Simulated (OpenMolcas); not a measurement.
# M06-HF/ANO-RCC-VTZP (DKH3, RICD fitting) run of SO2F2 (sulfuryl fluoride)

Aim: the vertical electron affinity of SO2F2 (sulfuryl fluoride) at M06-HF/ANO-RCC-VTZP (DKH3, RICD fitting), from 2 runs. 

The results are computed with OpenMolcas 26.06.

**Experimental background.**

From NIST CCCBDB, for the gas: dipole moment 1.12 D.

The runs below are set against these values where they give the same quantity.

## (1) The system as given

The species is SO2F2 (5 atoms), meant as a singlet with charge 0. SMILES: `O=S(=O)(F)F`. The coordinates come from a PBE0-D4/def2-TZVP relaxation.

Bond lengths: O1–S2 1.404 Å, S2–O3 1.404 Å, S2–F4 1.539 Å, S2–F5 1.539 Å. Angles: O1–S2–O3 124.9°, O1–S2–F4 108.1°, O1–S2–F5 108.1°, O3–S2–F4 108.1°, O3–S2–F5 108.1°, F4–S2–F5 95.6°.

## (2) A single-point energy at M06-HF/ANO-RCC-VTZP (DKH3, RICD fitting)

geom.xyz reads:

```xyz
5

O     -0.388200    -0.151100     1.421700
S      0.070900    -0.096900     0.095900
O      1.129600    -0.862200    -0.418700
F     -1.140900    -0.267600    -0.837400
F      0.328600     1.377800    -0.261400
```

job.input reads:

```
&GATEWAY
COORD=geom.xyz
BASIS=ANO-RCC-VTZP
GROUP=NoSym
RICD
&SEWARD
RELATIVISTIC=R03O02
EXPERT
&SCF
KSDFT=M06HF
PRORBITALS=1 1
```

Command:

```
$ export MOLCAS_MEM=1860
$ pymolcas job.input > job.log
```

The log of the run:

```text
--- Start Module: gateway ---
[...]
--- Stop Module: gateway /rc=_RC_ALL_IS_WELL_ ---
[...]
--- Start Module: seward ---
[...]
 ###    WARNING:  EXPERT option is ON!                                       ###
 ###############################################################################
               SEWARD will generate:
[...]
      Basis functions          154
--- Stop Module: seward /rc=_RC_ALL_IS_WELL_ ---
[...]
--- Start Module: scf ---
[...]
       Convergence after  12 Iterations
[...]
::    Total KS-DFT energy                            -749.7901532725
[...]
      Total spin, S                                     0.0000000000
[...]
      Total electronic charge=   50.000000
      Total            charge=   -0.000000
[...]
      Dipole Moment (debye):
      Origin of the operator (angstrom)=   -0.0128    0.0175   -0.0173
                   X= -5.6959E-01               Y=  7.7832E-01               Z= -7.7096E-01           Total=  1.2347E+00
      Quadrupole Moment (debye*angstrom):
[...]
--- Stop Module: scf /rc=_RC_ALL_IS_WELL_ ---
[...]
```

It took 38 s on 1 thread of Arm Neoverse V2, shared host; peak memory 0.18 GiB.

## (3) The doublet anion, same level

geom.xyz is that of step 2.

job.inp reads:

```
&GATEWAY
Coord=geom.xyz
Basis=ANO-RCC-VTZP
Group=NoSym
RICD
&SEWARD
Relativistic=R03O02
Expert
&SCF
UHF
Charge=-1
Spin=2
KSDFT=M06HF
PrOrbitals=1 1
```

Command:

```
$ export MOLCAS_MEM=1860
$ pymolcas job.inp > job.log
```

The log of the run:

```text
--- Start Module: gateway ---
[...]
--- Stop Module: gateway /rc=_RC_ALL_IS_WELL_ ---
[...]
--- Start Module: seward ---
[...]
 ###    WARNING:  EXPERT option is ON!                                       ###
 ###############################################################################
               SEWARD will generate:
[...]
      Basis functions          154
--- Stop Module: seward /rc=_RC_ALL_IS_WELL_ ---
[...]
--- Start Module: scf ---
[...]
       Convergence after  20 Iterations
[...]
::    Total KS-DFT energy                            -749.7301323411
[...]
      Total spin, S                                     0.5040628577
[...]
      Total electronic charge=   51.000000
      Total            charge=   -1.000000
[...]
      Dipole Moment (debye):
      Origin of the operator (angstrom)=   -0.0128    0.0175   -0.0173
                   X= -6.5532E-01               Y=  8.9469E-01               Z= -8.8645E-01           Total=  1.4198E+00
      Center of Charge (angstrom)
[...]
--- Stop Module: scf /rc=_RC_ALL_IS_WELL_ ---
[...]
```

Wall time 84 s (1 thread of Arm Neoverse V2, shared host); peak memory 0.18 GiB.

## (4) Outcome

Level: M06-HF/ANO-RCC-VTZP (DKH3, RICD fitting).

| quantity | value |
| --- | --- |
| singlet SO2F2: total energy | -749.79015 Eh |
| singlet SO2F2: dipole moment | 1.23 D |
| singlet SO2F2: HOMO energy | -15.24 eV |
| singlet SO2F2: LUMO energy | 1.85 eV |
| singlet SO2F2: HOMO–LUMO gap | 17.09 eV |
| doublet anion: total energy | -749.73013 Eh |
| doublet anion: HOMO energy (highest over α and β) | 1.25 eV |
| doublet anion: LUMO energy (lowest over α and β) | 7.23 eV |
| doublet anion: ⟨S²⟩ | 0.758 |
| vertical electron affinity (to the doublet anion) | -1.633 eV |

In words: This program's gradients are faulty for this kind of reference, so any forces in the log (doublet anion) can't be trusted; the energy can. The anion lies 1.63 eV (158 kJ/mol) above the neutral: the electron isn't bound at this level, and such a value depends on the basis. Without diffuse functions anions come out too high. At M06-HF/ANO-RCC-VTZP: Experiment gives 1.12 D for the dipole moment (NIST CCCBDB), so the computed value is 0.11 D (10 %) too high. Mulliken charges (doublet anion) run from -0.30 on O1 to -0.09 on S2; they depend strongly on the basis. The HOMO (doublet anion) lies at positive energy, 1.25 eV; only total energies tell whether the electron is bound.
